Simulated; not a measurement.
**AlH3− (quartet): correlated methods under varied settings**

What do other methods and options give for AlH3− (quartet) at this geometry, and how long do they take?

The runs use an electronic-structure code, Gaussian basis; the settings change from run to run.

20 further runs of the same task are left out: 3 for a known fault of the program, 5 that didn't finish, 12 set aside as unsound or not needed.

**1. The geometry**

The geometry is a PBE0/def2-TZVPD stationary point (not a proven minimum) of the parent state, kept for this charge and spin.

4 atoms, charge -1, spin multiplicity 4.

Atoms are counted from 1 here; the program's logs count them from 0.

Bond lengths: Al1–H2 1.640 Å, Al1–H3 1.640 Å, Al1–H4 1.640 Å. Angles: H2–Al1–H3 110.9°, H2–Al1–H4 110.9°, H3–Al1–H4 110.9°.

**2. BCCD/6-31G**

in.yaml reads:

```yaml
crystal:
  periodic: [false, false, false]
  atoms:
    - {symbol: Al, position_ang: [0.000089, -0.000115, -0.050932]}
    - {symbol: H, position_ang: [1.559162, 0.012743, 0.457166]}
    - {symbol: H, position_ang: [-0.790913, 1.346129, 0.450047]}
    - {symbol: H, position_ang: [-0.770631, -1.355790, 0.456190]}
basis:
  gaussian: {orbitals: 6-31G}
total_charge: -1
magnetization: {spin_polarized: true, initial_magnetization: 3}
hamiltonian: {xc: {name: B3LYP}}
correlation: {method: bccd, electrons: all}
```

The run is started by

```sh
$ dft run in.yaml --threads 1 --pin off --events-out ev --progress --plain --max-ram 2393MiB
```

Standard output, shortened:

```text
Functional definition: B3LYP
  name "B3LYP"
  cite "Stephens, Devlin, Chabalowski & Frisch, J. Phys. Chem. 98, 11623 (1994) doi:10.1021/j100096a001"
  cite "Becke, Phys. Rev. A 38, 3098 (1988) doi:10.1103/PhysRevA.38.3098"
  cite "Lee, Yang & Parr, Phys. Rev. B 37, 785 (1988) doi:10.1103/PhysRevB.37.785"
  cite "Vosko, Wilk & Nusair, Can. J. Phys. 58, 1200 (1980) doi:10.1139/p80-159"
[...]
234 factors; integrals over basis functions are off by at most 1.4e-4 eV
[...]
a density is far from that of the atoms, so the factors are made again for it
261 factors; integrals over basis functions are off by at most 9.9e-5 eV
[...]
mean field -6637.84840555 eV, -243.9364296087 hartree, gradient 1.3e-6 eV, S^2 3.753038; 19 other end points of the search recorded, 0 dependent functions left out
reference -6620.88812354 eV, -243.3131507408 hartree; 10, 7 occupied and 9, 12 virtual orbitals, 261 factors
second order -1.31669167 eV of doubles, -0.21625433 eV of singles
cycle   1  -1.86969731 eV  change   -3.4e-1 eV  update   6.5e-2
[...]
cycle  14  -2.08026558 eV  change   -1.6e-5 eV  update   1.7e-5
Total energy: -6622.96838912 eV, -243.3895990908 hartree
```

It took 14 s on 1 thread of Arm Neoverse V1, shared host.

From the report: ⟨S²⟩ of the determinant 3.753 (pure quartet: 3.75); correlation -2.0803 eV; largest double amplitude 0.10.

**3. BCCD(T) on ROHF/def2-mTZVP**

in.yaml reads:

```yaml
crystal:
  periodic: [false, false, false]
  atoms:
    - {symbol: Al, position_ang: [0.000089, -0.000115, -0.050932]}
    - {symbol: H, position_ang: [1.559162, 0.012743, 0.457166]}
    - {symbol: H, position_ang: [-0.790913, 1.346129, 0.450047]}
    - {symbol: H, position_ang: [-0.770631, -1.355790, 0.456190]}
basis:
  gaussian: {orbitals: def2-mTZVP}
total_charge: -1
magnetization: {spin_polarized: false, initial_magnetization: 3}
correlation: {method: bccd_t, electrons: outside_noble_gas, diis_vectors: 12}
accuracy: high
scf: {omitted_lower_state_checks: [cluster_reference]}
```

Launched as before.

Standard output, shortened:

```text
Functional definition: HF
  name "HF"
  cite "Fock, Z. Phys. 61, 126 (1930) doi:10.1007/BF01340294"
  parent pbe
[...]
577 factors; integrals over basis functions are off by at most 3.6e-9 eV
[...]
mean field -6622.52822834 eV, -243.3734234807 hartree, gradient 3.0e-8 eV, S^2 3.750000; 24 other end points of the search recorded, 0 dependent functions left out
5 core orbitals not correlated: weight in the atoms' cores, before any rotation towards them, 1.000 or more for the frozen orbitals, at most 0.000 for the correlated occupied ones
reference -6622.52822834 eV, -243.3734234807 hartree; 5, 2 occupied and 21, 24 virtual orbitals, 577 factors
second order -1.32891027 eV of doubles, -0.02516317 eV of singles
cycle   1  -1.71193008 eV  change   -3.6e-1 eV  update   6.9e-2
[...]
cycle  44  -1.98774597 eV  change   3.2e-11 eV  update  3.2e-10
perturbative correction -0.06241426 eV, -0.0022936816 hartree
Total energy: -6624.57838857 eV, -243.4487654795 hartree
Checks for a lower state left out: cluster_reference
```

Run time: 2.8 s. Hardware: 1 thread of Arm Neoverse V1, shared host.

From the report: correlation -2.0502 eV; largest double amplitude 0.08.

**4. MP2 on UHF/def2-SVP**

in.yaml reads:

```yaml
crystal:
  periodic: [false, false, false]
  atoms:
    - {symbol: Al, position_ang: [0.000089, -0.000115, -0.050932]}
    - {symbol: H, position_ang: [1.559162, 0.012743, 0.457166]}
    - {symbol: H, position_ang: [-0.790913, 1.346129, 0.450047]}
    - {symbol: H, position_ang: [-0.770631, -1.355790, 0.456190]}
basis:
  gaussian: {orbitals: def2-SVP}
total_charge: -1
magnetization: {spin_polarized: true, initial_magnetization: 3}
correlation: {method: mp2, electrons: outside_noble_gas}
output: {forces: true}
```

Same command.

Standard output, shortened:

```text
Functional definition: HF
  name "HF"
  cite "Fock, Z. Phys. 61, 126 (1930) doi:10.1007/BF01340294"
  parent pbe
[...]
317 factors; integrals over basis functions are off by at most 9.4e-4 eV
[...]
a density is far from that of the atoms, so the factors are made again for it
331 factors; integrals over basis functions are off by at most 9.2e-4 eV
[...]
mean field -6620.15982437 eV, -243.2863862401 hartree, gradient 8.1e-9 eV, S^2 3.755696; 22 other end points of the search recorded, 0 dependent functions left out
5 core orbitals not correlated: weight in the atoms' cores, before any rotation towards them, 1.000 or more for the frozen orbitals, at most 0.000 for the correlated occupied ones
reference -6620.15982437 eV, -243.2863862401 hartree; 5, 2 occupied and 23, 26 virtual orbitals, 331 factors
second order -1.85114053 eV of doubles, -0.00000000 eV of singles
[...]
WARN: the results are in doubt because the forces break the atoms' symmetry
Total energy: -6622.01096490 eV, -243.3544143998 hartree
Atom 0 at     0.000089    -0.000115    -0.050932 Å, force    -2.364227   -13.186695    -2.455947 eV/Å
Atom 1 at     1.559162     0.012743     0.457166 Å, force    -1.070480     5.134191     1.346659 eV/Å
Atom 2 at    -0.790913     1.346129     0.450047 Å, force     2.334425     7.940567     3.008979 eV/Å
Atom 3 at    -0.770631    -1.355790     0.456190 Å, force     1.100282     0.111938    -1.899691 eV/Å
Dipole moment:     0.997464     2.028884     0.092609 e Å
In doubt: the forces break the atoms' symmetry
```

It took 3.4 s on 1 thread of Arm Neoverse V1, shared host.

From the report: ⟨S²⟩ of the determinant 3.756 (pure quartet: 3.75). Mind the lines of doubt at the end of the log.

**5. MP2 on ROHF/def2-SVP**

in.yaml, as its differences from that of step 4:

```diff
@@ -10,4 +10,3 @@
 total_charge: -1
-magnetization: {spin_polarized: true, initial_magnetization: 3}
+magnetization: {spin_polarized: false, initial_magnetization: 3}
 correlation: {method: mp2, electrons: outside_noble_gas}
-output: {forces: true}
```

Launched as before.

Standard output, shortened:

```text
Functional definition: HF
  name "HF"
  cite "Fock, Z. Phys. 61, 126 (1930) doi:10.1007/BF01340294"
  parent pbe
[...]
317 factors; integrals over basis functions are off by at most 9.4e-4 eV
[...]
a density is far from that of the atoms, so the factors are made again for it
329 factors; integrals over basis functions are off by at most 9.2e-4 eV
[...]
mean field -6620.12308016 eV, -243.2850359154 hartree, gradient 2.5e-6 eV, S^2 3.750000; 20 other end points of the search recorded, 0 dependent functions left out
[...]
5 core orbitals not correlated: weight in the atoms' cores, before any rotation towards them, 1.000 or more for the frozen orbitals, at most 0.000 for the correlated occupied ones
reference -6620.12308016 eV, -243.2850359154 hartree; 5, 2 occupied and 23, 26 virtual orbitals, 329 factors
second order -1.86571202 eV of doubles, -0.02472624 eV of singles
Total energy: -6622.01351842 eV, -243.3545082401 hartree
```

Wall time 3 s (1 thread of Arm Neoverse V1, shared host).

**6. CCSDT/def2-mTZVP**

in.yaml, as its differences from that of step 5:

```diff
@@ -8,5 +8,7 @@
 basis:
-  gaussian: {orbitals: def2-SVP}
+  gaussian: {orbitals: def2-mTZVP}
 total_charge: -1
-magnetization: {spin_polarized: false, initial_magnetization: 3}
-correlation: {method: mp2, electrons: outside_noble_gas}
+magnetization: {spin_polarized: true, initial_magnetization: 3}
+hamiltonian: {xc: {name: PBE0}}
+correlation: {method: ccsdt, electrons: outside_noble_gas}
+scf: {lower_state_search: full}
```

The command is unchanged.

Standard output, shortened:

```text
Functional definition: PBE0
  name "PBE0"
  cite "Adamo & Barone, J. Chem. Phys. 110, 6158 (1999) doi:10.1063/1.478522"
  cite "Perdew, Burke & Ernzerhof, Phys. Rev. Lett. 77, 3865 (1996) doi:10.1103/PhysRevLett.77.3865"
  parent pbe
[...]
527 factors; integrals over basis functions are off by at most 2.4e-7 eV
[...]
mean field -6635.19978382 eV, -243.8390945555 hartree, gradient 2.3e-6 eV, S^2 3.754869; 22 other end points of the search recorded, 0 dependent functions left out
5 core orbitals not correlated: weight in the atoms' cores, before any rotation towards them, 1.000 or more for the frozen orbitals, at most 0.000 for the correlated occupied ones
reference -6622.18688125 eV, -243.3608792063 hartree; 5, 2 occupied and 21, 24 virtual orbitals, 527 factors
second order -1.56233689 eV of doubles, -0.14598917 eV of singles
cycle   1  -2.05232196 eV  change   -3.5e-1 eV  update   6.6e-2
[...]
cycle  83  -2.37818796 eV  change    9.1e-8 eV  update   3.9e-7
Total energy: -6624.56506920 eV, -243.4482760017 hartree
```

It took 29 s on 1 thread of Arm Neoverse V1, shared host.

From the report: ⟨S²⟩ of the determinant 3.755 (pure quartet: 3.75); correlation -2.3782 eV; T1 0.172; largest double amplitude 0.22. The orbitals are Kohn-Sham ones, so correlation energy and T1 don't compare with those on Hartree-Fock orbitals.

**7. CCSD on UHF/aug-cc-pVDZ**

in.yaml, as its differences from that of step 6:

```diff
@@ -8,7 +8,5 @@
 basis:
-  gaussian: {orbitals: def2-mTZVP}
+  gaussian: {orbitals: aug-cc-pVDZ}
 total_charge: -1
 magnetization: {spin_polarized: true, initial_magnetization: 3}
-hamiltonian: {xc: {name: PBE0}}
-correlation: {method: ccsdt, electrons: outside_noble_gas}
-scf: {lower_state_search: full}
+correlation: {method: ccsd, electrons: outside_noble_gas}
```

Launched as before.

Standard output, shortened:

```text
Functional definition: HF
  name "HF"
  cite "Fock, Z. Phys. 61, 126 (1930) doi:10.1007/BF01340294"
  parent pbe
[...]
522 factors; integrals over basis functions are off by at most 4.8e-4 eV
[...]
a density is far from that of the atoms, so the factors are made again for it
529 factors; integrals over basis functions are off by at most 4.8e-4 eV
[...]
mean field -6624.68700915 eV, -243.4527572122 hartree, gradient 1.5e-6 eV, S^2 3.758332; 40 other end points of the search recorded, 0 dependent functions left out
determinant -6624.68700915 eV, -243.4527572122 hartree, with singles and doubles -6627.28789393 eV, -243.5483379647 hartree
determinant -6624.55829133 eV, -243.4480269193 hartree, with singles and doubles -6627.18075774 eV, -243.5444007825 hartree
determinant -6624.50176794 eV, -243.4459497232 hartree, with singles and doubles -6627.29686910 eV, -243.5486677964 hartree
[...]
determinant -6624.50176794 eV, -243.4459497232 hartree, with singles and doubles -6627.28051932 eV, -243.5480669528 hartree
determinant -6624.47960340 eV, -243.4451351913 hartree, with singles and doubles -6627.24511129 eV, -243.5467657317 hartree
determinant -6624.44219970 eV, -243.4437606307 hartree, with singles and doubles -6627.08021979 eV, -243.5407060810 hartree
determinant -6624.36416319 eV, -243.4408928418 hartree, with singles and doubles -6627.10955214 eV, -243.5417840251 hartree
determinant -6624.12881966 eV, -243.4322441266 hartree, with singles and doubles -6626.88555820 eV, -243.5335523995 hartree
5 core orbitals not correlated: weight in the atoms' cores, before any rotation towards them, 1.000 or more for the frozen orbitals, at most 0.000 for the correlated occupied ones
reference -6624.68700915 eV, -243.4527572122 hartree; 5, 2 occupied and 44, 47 virtual orbitals, 529 factors
second order -1.87580736 eV of doubles, -0.00000000 eV of singles
cycle   1  -2.60349589 eV  change   -3.7e-8 eV  update   7.3e-6
Total energy: -6627.29050504 eV, -243.5484339214 hartree
```

It took 33 s on 1 thread of Arm Neoverse V1, shared host.

From the report: ⟨S²⟩ of the determinant 3.758 (pure quartet: 3.75); correlation -2.6035 eV; T1 0.048; largest double amplitude 0.05.

**8. The runs in one table**

Where basis and cores are those of an earlier UCCSDT(Q)/aug-cc-pVDZ run (-6627.4287 eV), and the state is the same kind, the miss against it is given. † marks a result that the program doubts.

| level | correlated | functions | energy (eV) | from UCCSDT(Q) (meV) | time |
| --- | --- | --- | --- | --- | --- |
| BCCD/6-31G (on B3LYP orbitals) | all | 19 | -6622.9684 |  | 14 s |
| BCCD(T) on ROHF/def2-mTZVP | outside noble gas | 31 | -6624.5784 |  | 2.8 s |
| MP2 on UHF/def2-SVP † | outside noble gas | 33 | -6622.0110 |  | 3.4 s |
| MP2 on ROHF/def2-SVP | outside noble gas | 33 | -6622.0135 |  | 3 s |
| CCSDT/def2-mTZVP (on PBE0 orbitals) | outside noble gas | 31 | -6624.5651 |  | 29 s |
| CCSD on UHF/aug-cc-pVDZ | outside noble gas | 54 | -6627.2905 | 138.2 | 33 s |

**9. Results**

| quantity | value |
| --- | --- |
| runs | 6 |
| quickest | BCCD(T) on ROHF/def2-mTZVP, 2.8 s |
| slowest | CCSD on UHF/aug-cc-pVDZ, 33 s |

In words: Total energies in different bases, with other cores or another treatment of relativity can't be set against each other. CCSD on UHF/aug-cc-pVDZ took 12 times as long as BCCD(T) on ROHF/def2-mTZVP; the jobs differ in more than the method.
